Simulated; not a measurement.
# P2 (diphosphorus), step by step

Aim: a series of 8 runs (LC-wPBE/cc-pVTZ, ULC-wPBE/cc-pVTZ) of P2. 

Program for the calculation: unnamed code.

**Experimental background.**

From NIST CCCBDB, for the gas: vertical ionisation energy 10.62 eV.

The results are compared with them further down.

## (1) The molecule

P2: 2 atoms, total charge 0, spin state singlet. As SMILES, `P#P`. The bond length is the measured one.

Bond lengths: P1–P2 1.893 Å.

## (2) The energy at LC-wPBE/cc-pVTZ (run 1)

molecule.yaml reads:

```yaml
crystal:
  periodic: [false, false, false]
  atoms:
    - {symbol: P, position_ang: [0.000000, 0.000000, 0.000000]}
    - {symbol: P, position_ang: [0.000000, 0.000000, 1.893400]}
basis:
  gaussian: {orbitals: cc-pVTZ}
output: {orbitals: {seedname: orbitals}}
hamiltonian: {xc: {name: LC-wPBE}}
```

Run with:

```bash
$ dft run molecule.yaml --threads 1 --pin off --max-ram 2610MiB --events-out events.jsonl --progress --plain --runs-dir runs
```

Log:

```text
Warning: RAYON_NUM_THREADS=1 ignored (pool sized by the plan → 1); use --threads N
Functional definition: LC-wPBE
  name "LC-wPBE"
  parameter omega = 0.4/bohr
  exchange = pbe_x_sr(omega) + exact_x_lr(omega)
  correlation = pbe_c
530 factors; their error is unknown
126 factors; integrals over basis functions are off by at most 7.2e-5 eV
mean field evaluation 1: about -18571.0975 eV, gradient 6.8e0 eV
mean field evaluation 2: about -18571.2247 eV, gradient 2.0e0 eV
mean field evaluation 4: about -18571.2406 eV, gradient 7.2e-2 eV
mean field evaluation 8: about -18571.2292 eV, gradient 4.7e-4 eV
mean field -18571.22916645 eV, -682.4800838359 hartree, gradient 8.4e-6 eV, S^2 0.000000; 0 other end points of the search recorded, 0 dependent functions left out
reference -18571.22916646 eV, -682.4800838361 hartree; 15, 15 occupied and 53, 53 virtual orbitals, 530 factors
Total energy: -18571.22916646 eV, -682.4800838361 hartree
```

Wall time 0.85 s (1 thread of Arm Neoverse V1, shared host).

## (3) A single-point energy at ULC-wPBE/cc-pVTZ (fill excite 0 0, maximum overlap yes) (run 2)

job.yaml reads:

```yaml
crystal:
  periodic: [false, false, false]
  atoms:
    - symbol: P
      position_ang: [0.000000, 0.000000, 0.000000]
    - symbol: P
      position_ang: [0.000000, 0.000000, 1.893400]
basis:
  gaussian:
    orbitals: cc-pVTZ
    initial_orbitals: start.molden
    maximum_overlap: true
magnetization:
  spin_polarized: true
  initial_magnetization: 0
hamiltonian:
  xc: {name: LC-wPBE}
output: {orbitals: {seedname: orbitals}}
```

Run with:

```bash
$ dft run job.yaml --threads 1 --pin off --max-ram 2610MiB --events-out events.jsonl --progress --plain --runs-dir runs
```

Log:

```text
Warning: RAYON_NUM_THREADS=1 ignored (pool sized by the plan → 1); use --threads N
[... 5 set-up lines as earlier in the session ...]
these checks for a lower state are left out or cut short: stability, starts, cluster_reference, orbital_swaps, neighbouring_geometries, increment
530 factors; their error is unknown
126 factors; integrals over basis functions are off by at most 7.2e-5 eV
mean field evaluation 1: about -18566.9280 eV, gradient 5.4e0 eV
mean field evaluation 2: about -18567.1385 eV, gradient 2.3e0 eV
mean field evaluation 4: about -18567.1696 eV, gradient 1.2e-1 eV
mean field evaluation 8: about -18567.1586 eV, gradient 8.9e-3 eV
mean field evaluation 16: about -18567.1586 eV, gradient 1.3e-4 eV
mean field -18567.15856470 eV, -682.3304919808 hartree, gradient 1.5e-6 eV, S^2 1.002322; 0 other end points of the search recorded, 0 dependent functions left out
reference -18567.15856471 eV, -682.3304919809 hartree; 15, 15 occupied and 53, 53 virtual orbitals, 530 factors
Total energy: -18567.15856471 eV, -682.3304919809 hartree
Checks for a lower state left out: stability, starts, cluster_reference, orbital_swaps, neighbouring_geometries, increment
```

Wall time 1.1 s (1 thread of Arm Neoverse V1, shared host); peak memory 0.096 GiB.

Runs 3 to 7 aren't shown in full; the table further down has their settings and results.

## (4) The doublet cation: the energy at ULC-wPBE/cc-pVTZ (run 8)

job.yaml reads:

```yaml
crystal:
  periodic: [false, false, false]
  atoms:
    - {symbol: P, position_ang: [0.000000, 0.000000, 0.000000]}
    - {symbol: P, position_ang: [0.000000, 0.000000, 1.893400]}
basis:
  gaussian:
    orbitals: cc-pVTZ
total_charge: 1
magnetization:
  spin_polarized: true
  initial_magnetization: 1
hamiltonian:
  xc: {name: LC-wPBE}
```

Run with:

```bash
$ dft run job.yaml --threads 1 --pin off --max-ram 2610MiB --events-out events.jsonl --progress --plain --runs-dir runs
```

Log:

```text
Warning: RAYON_NUM_THREADS=1 ignored (pool sized by the plan → 1); use --threads N
[... 5 set-up lines as earlier in the session ...]
530 factors; their error is unknown
126 factors; integrals over basis functions are off by at most 7.2e-5 eV
mean field evaluation 1: about -18559.4404 eV, gradient 1.2e1 eV
mean field evaluation 2: about -18560.1545 eV, gradient 5.0e0 eV
mean field evaluation 4: about -18560.2994 eV, gradient 1.6e-1 eV
mean field evaluation 8: about -18560.2888 eV, gradient 8.6e-3 eV
mean field evaluation 16: about -18560.3404 eV, gradient 5.8e-1 eV
mean field evaluation 32: about -18560.2888 eV, gradient 4.7e-2 eV
mean field -18560.82992986 eV, -682.0979189401 hartree, gradient 8.4e-6 eV, S^2 0.754551; 4 other end points of the search recorded, 0 dependent functions left out
reference -18560.82992987 eV, -682.0979189402 hartree; 15, 14 occupied and 53, 54 virtual orbitals, 530 factors
Total energy: -18560.82992987 eV, -682.0979189402 hartree
```

Run time: 6 s. Hardware: 1 thread of Arm Neoverse V1, shared host; peak memory 0.12 GiB.

## (5) The series

```
run                                                    level         starting guess  maximum overlap       partner  energy (Eh)  wall time
  1                                          LC-wPBE/cc-pVTZ                      –                –          base  -682.480084     0.85 s
  2  ULC-wPBE/cc-pVTZ (fill excite 0 0, maximum overlap yes)  ground-state orbitals              yes       excited  -682.330492      1.1 s
  3                                         ULC-wPBE/cc-pVTZ                      –                –       triplet  -682.390891      6.6 s
  4  ULC-wPBE/cc-pVTZ (fill excite 0 2, maximum overlap yes)  ground-state orbitals              yes       excited  -682.180491      1.7 s
  5      ULC-wPBE/cc-pVTZ (fill hole 1, maximum overlap yes)  ground-state orbitals              yes     core hole  -604.559555      4.5 s
  6      ULC-wPBE/cc-pVTZ (fill hole 0, maximum overlap yes)  ground-state orbitals              yes     core hole  -604.559555      4.5 s
  7     ULC-wPBE/cc-pVTZ (fill hole 13, maximum overlap yes)  ground-state orbitals              yes  valence hole  -682.097919        1 s
  8                                         ULC-wPBE/cc-pVTZ                      –                –        cation  -682.097919        6 s
```

## (6) Summary of results

| quantity | value |
| --- | --- |
| doublet cation, run 8: total energy | -682.09792 Eh |
| doublet cation, run 8: ⟨S²⟩ | 0.755 |
| vertical ionisation energy (to the doublet cation) | 10.399 eV |
| vertical energy of the triplet above the singlet | 2.427 eV |

What this shows: Removing an electron at fixed nuclei costs 10.40 eV (240 kcal/mol). −ε(HOMO) before ionisation, 10.59 eV, is 0.19 eV above this ionisation energy. The measured vertical value is 10.62 eV (NIST CCCBDB): this level is 0.22 eV (2.1 %) too low. At this shape the triplet lies 2.43 eV (234 kJ/mol) above the singlet. Spin contamination of the reference: run 4 ⟨S²⟩ = 1.01, run 2 ⟨S²⟩ = 1.00. Where it is this large, the reference is a mixture of spin states, and values that rest on it are in doubt. All runs together took 26 s, the longest 6.6 s.
